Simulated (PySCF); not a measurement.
**CCSD(T)/cc-pVTZ run of F2 (fluorine)**

Aim: the vertical ionisation energy of F2 (fluorine) at CCSD(T)/cc-pVTZ, from 2 runs. The job is set up through a Python script.

The calculation is run with PySCF 2.14.0.

1 further run of the same task is left out (set aside as unsound or not needed). Runs told in other sessions of the task aren't counted.

**What was measured.**

NIST CCCBDB; in doubt, as an older value, an estimate or one at odds with other calculations quotes, for the gas: vertical ionisation energy 15.7 eV.

The runs below are set against these values where they give the same quantity.

**1. The molecule**

The species is F2 (2 atoms), meant as a singlet with charge 0. SMILES: `FF`. The coordinates come from a PBE0-D4/def2-TZVP relaxation.

Bond lengths: F1–F2 1.376 Å.

**2. A single-point energy at CCSD(T)/cc-pVTZ**

run.py

```python
from pyscf import gto, cc

molecule = gto.Mole()
molecule.atom = '''
F     -0.583900     0.212400    -0.295000
F      0.583900    -0.212400     0.295000
'''
molecule.max_memory = 1860
molecule.basis = 'cc-pvtz'
molecule.verbose = 4
molecule.charge = 0
molecule.build()

mf = molecule.RHF()
mf.conv_tol = 1e-10
mf.kernel()
if not mf.converged:
    mf = mf.newton().run(mf.mo_coeff, mf.mo_occ)

mycc = cc.CCSD(mf, frozen=2)
mycc.kernel()
e_t = mycc.ccsd_t()
energy = mycc.e_tot + e_t
print('Final energy', energy)
```

The run is started by

```sh
OMP_NUM_THREADS=1 python run.py
```

The program printed:

```text
<dir> SyntaxWarning: invalid escape sequence '\W'
  S = {(paw_set(r)[0], bool(re.search(r"spin_orbit\W+true|paw_fr", str((r.get("files") or {}).get("input") or "")) or re.search("(?i)spin.orbit\W+(value\W+)?(true|yes)|value\W+spin-orbit", json.dumps(r.get("inputs"), default=str)))) for r in records}

PySCF version 2.14.0

[... 52 lines left out ...]
converged SCF energy = -198.75601330143
[... 12 lines left out ...]
Init t2, MP2 energy = -199.274300091875  E_corr(MP2) -0.518286790444622
[... 12 lines left out ...]
CCSD converged
[... 2 lines left out ...]
Final energy -199.29514360715194
```

Run time: 4.2 s. Hardware: 1 thread of Arm Neoverse V1, shared host; peak memory 0.21 GiB.

**3. The doublet cation**

calc.py

```python
from pyscf import gto, cc

mol = gto.M(
    atom='F -0.583900 0.212400 -0.295000; F 0.583900 -0.212400 0.295000',
    verbose=4,
    max_memory=1860,
    spin=1,
    charge=1,
    basis='cc-pvtz',
)

hf = mol.UHF()
hf.conv_tol = 1e-10
hf.kernel()
if not hf.converged:
    hf = hf.newton().run(hf.mo_coeff, hf.mo_occ)

mycc = cc.CCSD(hf, frozen=2)
mycc.kernel()
e_t = mycc.ccsd_t()
energy = mycc.e_tot + e_t
print(f'total energy: {energy:.8f} hartree')
```

The run is started by

```sh
OMP_NUM_THREADS=1 python calc.py
```

The program printed:

```text
<dir> SyntaxWarning: invalid escape sequence '\W'
  S = {(paw_set(r)[0], bool(re.search(r"spin_orbit\W+true|paw_fr", str((r.get("files") or {}).get("input") or "")) or re.search("(?i)spin.orbit\W+(value\W+)?(true|yes)|value\W+spin-orbit", json.dumps(r.get("inputs"), default=str)))) for r in records}

PySCF version 2.14.0

[... 36 lines left out ...]
WARN: beta  nocc = 8  HOMO -0.51026824988422 >= LUMO -0.510268249884206
[... 42 lines left out ...]
converged SCF energy = -198.16961917604  <S^2> = 0.76847046  2S+1 = 2.0183859
[... 12 lines left out ...]
Init t2, MP2 energy = -0.545344952021238
[... 14 lines left out ...]
UCCSD converged
[... 2 lines left out ...]
total energy: -198.72391630 hartree
```

Wall time 16 s (1 thread of Arm Neoverse V1, shared host); peak memory 0.62 GiB.

**4. Outcome**

At CCSD(T)/cc-pVTZ, 2 core orbitals frozen:

| quantity | value |
| --- | --- |
| singlet F2: total energy | -199.29514 Eh |
| singlet F2: dipole moment (Hartree–Fock density) | 0.00 D |
| singlet F2: HOMO energy (Hartree–Fock orbitals) | -17.88 eV |
| singlet F2: LUMO energy (Hartree–Fock orbitals) | 3.37 eV |
| singlet F2: HOMO–LUMO gap (Hartree–Fock orbitals) | 21.25 eV |
| singlet F2: correlation energy (2 core orbitals frozen) | -539.1 mEh |
| singlet F2: (T) correction | -17.09 mEh |
| singlet F2: T1 diagnostic | 0.010 |
| doublet cation: total energy | -198.72392 Eh |
| doublet cation: HOMO energy (Hartree–Fock orbitals) (highest over α and β) | -28.66 eV |
| doublet cation: LUMO energy (Hartree–Fock orbitals) (lowest over α and β) | -14.22 eV |
| doublet cation: correlation energy (2 core orbitals frozen) | -554.3 mEh |
| doublet cation: (T) correction | -24.43 mEh |
| doublet cation: ⟨S²⟩ of the reference determinant | 0.768 |
| doublet cation: T1 diagnostic | 0.016 |
| vertical ionisation energy (to the doublet cation) | 15.544 eV |

**Reading.** The vertical ionisation energy comes to 15.54 eV (1500 kJ/mol). The measured vertical value is 15.70 eV (NIST CCCBDB; in doubt, as an older value, an estimate or one at odds with other calculations): this level is 0.16 eV (1.0 %) too low. The triples (singlet F2) make up 3.2 % of the correlation energy. The triples (doublet cation) make up 4.4 % of the correlation energy.
